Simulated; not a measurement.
Be2C (fluorite or antifluorite type, space group No. 225), PBEsol in a plane-wave PAW code, all energies at zero smearing, with the estimated change up to a 700 eV cutoff added, with one set of potentials and settings (totals compare only within such a set). Cell of 3 atoms (2 Be, 1 C): -428.176 eV.

```tsv
element	reference phase	E (eV/atom)
Be	P6_3/mmc, 2 atoms in the cell	-90.3485
C	P6_3/mmc, 4 atoms in the cell	-246.6953
```

Formation energy per atom, worked out: (-428.176 − 2×(-90.3485) − 1×(-246.6953))/3 = -0.261 eV/atom (-25 kJ per mol of atoms), at 0 K, without zero-point energy or fitted corrections.

Measured, for comparison: ΔH_f (eV/atom) -0.31 [room temperature; 298 K; sources disagree; as given in Amanda Wang, Ryan Kingsbury, Matthew McDermott et al., Scientific Reports (2021), doi:10.1038/s41598-021-94550-5] against -0.26. The calculation is for a static lattice.

Space group Fm-3m (fluorite or antifluorite type). The cell was relaxed with PBEsol under the symmetry of its start. The references are the lowest solids computed at this level, not always the standard phases.

Potentials: the earlier of the program's two PAW sets. The files were generated under PBE; for other functionals the program regenerates the frozen cores, and for LDA and PBEsol the local potential too.
